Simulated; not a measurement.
# The sulfur atom (triplet): density functionals in def2-TZVPD

Aim: run the sulfur atom (triplet) with a set of functionals in one basis and compare levels, spin and time.

Computed with an electronic-structure code, Gaussian basis. Level: def2-TZVPD, all electrons in the functionals, frozen cores in the correlation of double hybrids and RPA.

To be run: SPW92, PBE, BLYP, revPBE, r2SCAN, B97M-V, PBE0, B3LYP, r2SCANh, r2SCAN0, BHLYP, CAM-B3LYP, wB97X-V, wB97M-V, HSE06, B2PLYP, PBE-QIDH, RPA-PBE.

## Step 1: The atom

A free atom, in its lowest state of this spin that the program finds.

1 atom, charge 0, spin multiplicity 3.

No dispersion term is added; B97M-V, wB97X-V, wB97M-V hold VV10 nonlocal correlation. B3LYP takes the VWN-RPA correlation. HSE06 is the plane-wave form.

## Step 2: SPW92 (unrestricted)

File in.yaml:

```yaml
crystal:
  periodic: [false, false, false]
  atoms:
    - {symbol: S, position_ang: [0.000000, 0.000000, 0.000000]}
basis:
  gaussian: {orbitals: def2-TZVPD}
magnetization: {spin_polarized: true, initial_magnetization: 2}
hamiltonian: {xc: {name: SPW92}}
```

Started as:

```console
> dft run in.yaml --threads 1 --pin off --events-out ev --progress --plain --max-ram 2393MiB
```

The program printed:

```text
Functional definition: SPW92
  name "SPW92"
  cite "Dirac, Proc. Camb. Phil. Soc. 26, 376 (1930) doi:10.1017/S0305004100016108"
  cite "Slater, Phys. Rev. 81, 385 (1951) doi:10.1103/PhysRev.81.385"
  cite "Perdew & Wang, Phys. Rev. B 45, 13244 (1992) doi:10.1103/PhysRevB.45.13244"
  exchange = slater_x
  correlation = pw_c
293 factors; their error is unknown
mean field evaluation 1: about -10795.1797 eV, gradient 5.1e0 eV
mean field evaluation 2: about -10795.0606 eV, gradient 7.1e0 eV
mean field evaluation 4: about -10795.2986 eV, gradient 2.7e0 eV
mean field evaluation 8: about -10795.3404 eV, gradient 1.5e-1 eV
mean field evaluation 16: about -10795.3375 eV, gradient 1.5e-5 eV
mean field evaluation 32: about -10795.1387 eV, gradient 5.7e0 eV
mean field -10795.33745868 eV, -396.7213342639 hartree, gradient 1.4e-5 eV, S^2 2.002358; 2 other end points of the search recorded, 0 dependent functions left out
reference -10795.33749938 eV, -396.7213357598 hartree; 9, 7 occupied and 37, 39 virtual orbitals, 293 factors
Total energy: -10795.33749938 eV, -396.7213357598 hartree
```

It took 0.51 s on 1 thread of Arm Neoverse V2, shared host.

From the report: ⟨S²⟩ of the determinant 2.002 (pure triplet: 2.00).

## Step 3: PBE (unrestricted)

Edit in.yaml of step 2 so:

```diff
@@ -7,2 +7,3 @@
 magnetization: {spin_polarized: true, initial_magnetization: 2}
-hamiltonian: {xc: {name: SPW92}}
+hamiltonian: {xc: {name: PBE}}
+output: {orbitals: {seedname: orbitals}}
```

Launched as before.

The program printed:

```text
Functional definition: PBE
  name "PBE"
  cite "Perdew, Burke & Ernzerhof, Phys. Rev. Lett. 77, 3865 (1996) doi:10.1103/PhysRevLett.77.3865"
  parent pbe
  parameter kappa = 0.804
  parameter beta = 0.06672455060314922
  exchange = pbe_x(kappa = kappa, mu = beta*pi^2/3)
  correlation = pbe_c(beta = beta)
293 factors; their error is unknown
mean field evaluation 1: about -10828.2976 eV, gradient 5.4e0 eV
mean field evaluation 2: about -10828.4107 eV, gradient 3.9e0 eV
mean field evaluation 4: about -10828.4778 eV, gradient 9.6e-2 eV
mean field evaluation 8: about -10828.4745 eV, gradient 6.8e-4 eV
mean field evaluation 16: about -10828.4749 eV, gradient 5.0e-4 eV
mean field evaluation 32: about -10828.4745 eV, gradient 6.0e-5 eV
mean field -10828.47450958 eV, -397.9390984233 hartree, gradient 6.1e-6 eV, S^2 2.003944; 2 other end points of the search recorded, 0 dependent functions left out
reference -10828.47455660 eV, -397.9391001512 hartree; 9, 7 occupied and 37, 39 virtual orbitals, 293 factors
Total energy: -10828.47455660 eV, -397.9391001512 hartree
```

Wall time 0.96 s (1 thread of Arm Neoverse V2, shared host).

From the report: ⟨S²⟩ of the determinant 2.004 (pure triplet: 2.00).

## Step 4: BLYP (unrestricted)

Edit in.yaml of step 3 so:

```diff
@@ -7,3 +7,2 @@
 magnetization: {spin_polarized: true, initial_magnetization: 2}
-hamiltonian: {xc: {name: PBE}}
-output: {orbitals: {seedname: orbitals}}
+hamiltonian: {xc: {name: BLYP}}
```

The command is unchanged.

The program printed:

```text
Functional definition: BLYP
  name "BLYP"
  cite "Becke, Phys. Rev. A 38, 3098 (1988) doi:10.1103/PhysRevA.38.3098"
  cite "Lee, Yang & Parr, Phys. Rev. B 37, 785 (1988) doi:10.1103/PhysRevB.37.785"
  parameter beta = 0.0042
  parameter a = 0.04918
  parameter b = 0.132
  parameter c = 0.2533
  parameter d = 0.349
  exchange = b88_x(beta = beta)
  correlation = lyp_c(a = a, b = b, c = c, d = d)
293 factors; their error is unknown
mean field evaluation 1: about -10833.1353 eV, gradient 5.6e0 eV
mean field evaluation 2: about -10833.2267 eV, gradient 4.6e0 eV
mean field evaluation 4: about -10833.3206 eV, gradient 9.4e-2 eV
mean field evaluation 8: about -10833.3176 eV, gradient 5.6e-4 eV
mean field evaluation 16: about -10833.3180 eV, gradient 4.4e-4 eV
mean field evaluation 32: about -10833.3176 eV, gradient 5.6e-5 eV
mean field -10833.31758269 eV, -398.1170780774 hartree, gradient 7.5e-6 eV, S^2 2.003341; 2 other end points of the search recorded, 0 dependent functions left out
reference -10833.31782775 eV, -398.1170870832 hartree; 9, 7 occupied and 37, 39 virtual orbitals, 293 factors
Total energy: -10833.31782775 eV, -398.1170870832 hartree
```

It took 1.1 s on 1 thread of Arm Neoverse V2, shared host.

From the report: ⟨S²⟩ of the determinant 2.003 (pure triplet: 2.00).

## Step 5: revPBE (unrestricted)

Edit in.yaml of step 4 so:

```diff
@@ -7,2 +7,2 @@
 magnetization: {spin_polarized: true, initial_magnetization: 2}
-hamiltonian: {xc: {name: BLYP}}
+hamiltonian: {xc: {name: revPBE}}
```

The command is unchanged.

The program printed:

```text
Functional definition: revPBE
  name "revPBE"
  cite "Zhang & Yang, Phys. Rev. Lett. 80, 890 (1998) doi:10.1103/PhysRevLett.80.890"
  cite "Perdew, Burke & Ernzerhof, Phys. Rev. Lett. 77, 3865 (1996) doi:10.1103/PhysRevLett.77.3865"
  parameter kappa = 1.245
  parameter beta = 0.06672455060314922
  exchange = pbe_x(kappa = kappa, mu = beta*pi^2/3)
  correlation = pbe_c(beta = beta)
293 factors; their error is unknown
mean field evaluation 1: about -10831.1109 eV, gradient 5.3e0 eV
mean field evaluation 2: about -10831.2275 eV, gradient 3.7e0 eV
mean field evaluation 4: about -10831.2886 eV, gradient 9.6e-2 eV
mean field evaluation 8: about -10831.2853 eV, gradient 8.6e-4 eV
mean field evaluation 16: about -10831.2857 eV, gradient 6.3e-4 eV
mean field evaluation 32: about -10831.2853 eV, gradient 6.8e-5 eV
mean field -10831.28534473 eV, -398.0423947099 hartree, gradient 7.3e-6 eV, S^2 2.004445; 2 other end points of the search recorded, 0 dependent functions left out
reference -10831.28540390 eV, -398.0423968845 hartree; 9, 7 occupied and 37, 39 virtual orbitals, 293 factors
Total energy: -10831.28540390 eV, -398.0423968845 hartree
```

Run time: 0.93 s. Hardware: 1 thread of Arm Neoverse V2, shared host.

From the report: ⟨S²⟩ of the determinant 2.004 (pure triplet: 2.00).

## Step 6: r2SCAN (unrestricted)

Edit in.yaml of step 5 so:

```diff
@@ -7,2 +7,2 @@
 magnetization: {spin_polarized: true, initial_magnetization: 2}
-hamiltonian: {xc: {name: revPBE}}
+hamiltonian: {xc: {name: r2SCAN}}
```

The command is unchanged.

The program printed:

```text
Functional definition: r2SCAN
  name "r2SCAN"
  cite "Furness, Kaplan, Ning, Perdew & Sun, J. Phys. Chem. Lett. 11, 8208 (2020) doi:10.1021/acs.jpclett.0c02405"
  cite "Furness, Kaplan, Ning, Perdew & Sun, J. Phys. Chem. Lett. 11, 9248 (2020) doi:10.1021/acs.jpclett.0c03077"
  parent r2scan
  parameter k0 = 0.174
  parameter k1 = 0.065
  parameter a1 = 4.9479
  exchange = r2scan_x(k0 = k0, k1 = k1, a1 = a1)
  correlation = r2scan_c
293 factors; their error is unknown
mean field evaluation 1: about -10832.2546 eV, gradient 5.3e0 eV
mean field evaluation 2: about -10832.3981 eV, gradient 2.6e0 eV
mean field evaluation 4: about -10832.4252 eV, gradient 9.2e-2 eV
mean field evaluation 8: about -10832.4199 eV, gradient 6.6e-4 eV
mean field evaluation 16: about -10832.4199 eV, gradient 9.4e-4 eV
mean field -10832.41992862 eV, -398.0840898988 hartree, gradient 2.8e-5 eV, S^2 2.007464; 1 other end points of the search recorded, 0 dependent functions left out
reference -10832.41994576 eV, -398.0840905289 hartree; 9, 7 occupied and 37, 39 virtual orbitals, 293 factors
Total energy: -10832.41994576 eV, -398.0840905289 hartree
```

It took 1.8 s on 1 thread of Arm Neoverse V2, shared host.

From the report: ⟨S²⟩ of the determinant 2.007 (pure triplet: 2.00).

## Step 7: B97M-V (unrestricted)

Edit in.yaml of step 6 so:

```diff
@@ -7,2 +7,2 @@
 magnetization: {spin_polarized: true, initial_magnetization: 2}
-hamiltonian: {xc: {name: r2SCAN}}
+hamiltonian: {xc: {name: B97M-V}}
```

Same command.

The program printed (excerpt; [...] marks lines left out):

```text
Functional definition: B97M-V
  name "B97M-V"
  cite "Mardirossian & Head-Gordon, J. Chem. Phys. 142, 074111 (2015) doi:10.1063/1.4907719"
  cite "Becke, J. Chem. Phys. 107, 8554 (1997) doi:10.1063/1.475007"
  cite "Vydrov & Van Voorhis, J. Chem. Phys. 133, 244103 (2010) doi:10.1063/1.3521275"
  # Of w^i u^j: cxij and so on, Table III.
[...]
  gx(w, u) = cx00 + cx01*u + cx02*u^2 + (cx10 + cx11*u)*w
  gss(w, u) = css00 + css02*u^2 + css10*w + (css32*w^3 + css42*w^4)*u^2
  gos(w, u) = cos00 + cos01*u + cos03*u^3 + cos10*w + cos32*w^3*u^2
[...]
      + integral(e_c_pw_mod_opposite_spin*gos(b97_w_opposite, b97_u_opposite)) + vv10(b, c)
293 factors; their error is unknown
[...]
mean field -10830.30628156 eV, -398.0064148021 hartree, gradient 6.8e-6 eV, S^2 2.005827; 2 other end points of the search recorded, 0 dependent functions left out
reference -10830.30635074 eV, -398.0064173444 hartree; 9, 7 occupied and 37, 39 virtual orbitals, 293 factors
Total energy: -10830.30635074 eV, -398.0064173444 hartree
```

It took 2.8 s on 1 thread of Arm Neoverse V2, shared host.

From the report: ⟨S²⟩ of the determinant 2.006 (pure triplet: 2.00).

## Step 8: PBE0 (unrestricted)

Edit in.yaml of step 7 so:

```diff
@@ -7,2 +7,3 @@
 magnetization: {spin_polarized: true, initial_magnetization: 2}
-hamiltonian: {xc: {name: B97M-V}}
+hamiltonian: {xc: {name: PBE0}}
+output: {orbitals: {seedname: orbitals}}
```

The command is unchanged.

The program printed:

```text
Functional definition: PBE0
  name "PBE0"
  cite "Adamo & Barone, J. Chem. Phys. 110, 6158 (1999) doi:10.1063/1.478522"
  cite "Perdew, Burke & Ernzerhof, Phys. Rev. Lett. 77, 3865 (1996) doi:10.1103/PhysRevLett.77.3865"
  parent pbe
  parameter a = 0.25
  parameter kappa = 0.804
  parameter beta = 0.06672455060314922
  exchange = (1 - a)*pbe_x(kappa = kappa, mu = beta*pi^2/3) + a*exact_x
  correlation = pbe_c(beta = beta)
315 factors; their error is unknown
mean field evaluation 1: about -10829.2729 eV, gradient 4.6e0 eV
mean field evaluation 2: about -10829.3870 eV, gradient 1.7e0 eV
mean field evaluation 4: about -10829.4001 eV, gradient 7.2e-2 eV
mean field evaluation 8: about -10829.4296 eV, gradient 2.1e-3 eV
mean field -10829.42960326 eV, -397.9741974689 hartree, gradient 1.8e-5 eV, S^2 2.005146; 0 other end points of the search recorded, 0 dependent functions left out
reference -10829.42963611 eV, -397.9741986759 hartree; 9, 7 occupied and 37, 39 virtual orbitals, 315 factors
Total energy: -10829.42963611 eV, -397.9741986759 hartree
```

Run time: 0.48 s. Hardware: 1 thread of Arm Neoverse V2, shared host.

From the report: ⟨S²⟩ of the determinant 2.005 (pure triplet: 2.00).

## Step 9: B3LYP (unrestricted)

Edit in.yaml of step 8 so:

```diff
@@ -7,3 +7,2 @@
 magnetization: {spin_polarized: true, initial_magnetization: 2}
-hamiltonian: {xc: {name: PBE0}}
-output: {orbitals: {seedname: orbitals}}
+hamiltonian: {xc: {name: B3LYP}}
```

Same command.

The program printed:

```text
Functional definition: B3LYP
  name "B3LYP"
  cite "Stephens, Devlin, Chabalowski & Frisch, J. Phys. Chem. 98, 11623 (1994) doi:10.1021/j100096a001"
  cite "Becke, Phys. Rev. A 38, 3098 (1988) doi:10.1103/PhysRevA.38.3098"
  cite "Lee, Yang & Parr, Phys. Rev. B 37, 785 (1988) doi:10.1103/PhysRevB.37.785"
  cite "Vosko, Wilk & Nusair, Can. J. Phys. 58, 1200 (1980) doi:10.1139/p80-159"
  parameter a0 = 0.2
  parameter ax = 0.72
  parameter ac = 0.81
  exchange = (1 - a0 - ax)*slater_x + ax*b88_x + a0*exact_x
  correlation = (1 - ac)*vwn_rpa_c + ac*lyp_c
296 factors; their error is unknown
mean field evaluation 1: about -10833.6035 eV, gradient 4.7e0 eV
mean field evaluation 2: about -10833.7057 eV, gradient 2.4e0 eV
mean field evaluation 4: about -10833.7281 eV, gradient 7.4e-2 eV
mean field evaluation 8: about -10833.7511 eV, gradient 1.3e-3 eV
mean field -10833.75114123 eV, -398.1330110600 hartree, gradient 7.9e-6 eV, S^2 2.004020; 0 other end points of the search recorded, 0 dependent functions left out
reference -10833.75132746 eV, -398.1330179037 hartree; 9, 7 occupied and 37, 39 virtual orbitals, 296 factors
Total energy: -10833.75132746 eV, -398.1330179037 hartree
```

It took 0.51 s on 1 thread of Arm Neoverse V2, shared host.

From the report: ⟨S²⟩ of the determinant 2.004 (pure triplet: 2.00).

## Step 10: r2SCANh (unrestricted)

Edit in.yaml of step 9 so:

```diff
@@ -7,2 +7,2 @@
 magnetization: {spin_polarized: true, initial_magnetization: 2}
-hamiltonian: {xc: {name: B3LYP}}
+hamiltonian: {xc: {name: r2SCANh}}
```

Launched as before.

The program printed (excerpt; [...] marks lines left out):

```text
Functional definition: r2SCANh
  name "r2SCANh"
  cite "Bursch, Neugebauer, Ehlert & Grimme, J. Chem. Phys. 156, 134105 (2022) doi:10.1063/5.0086040"
  cite "Furness, Kaplan, Ning, Perdew & Sun, J. Phys. Chem. Lett. 11, 8208 (2020) doi:10.1021/acs.jpclett.0c02405"
  cite "Furness, Kaplan, Ning, Perdew & Sun, J. Phys. Chem. Lett. 11, 9248 (2020) doi:10.1021/acs.jpclett.0c03077"
  parent r2scan
[...]
293 factors; their error is unknown
[...]
mean field -10832.41523556 eV, -398.0839174321 hartree, gradient 2.4e-5 eV, S^2 2.007634; 0 other end points of the search recorded, 0 dependent functions left out
reference -10832.41525069 eV, -398.0839179880 hartree; 9, 7 occupied and 37, 39 virtual orbitals, 293 factors
Total energy: -10832.41525069 eV, -398.0839179880 hartree
```

Run time: 1.2 s. Hardware: 1 thread of Arm Neoverse V2, shared host.

From the report: ⟨S²⟩ of the determinant 2.008 (pure triplet: 2.00).

(Part 1 of 2 ends here.)
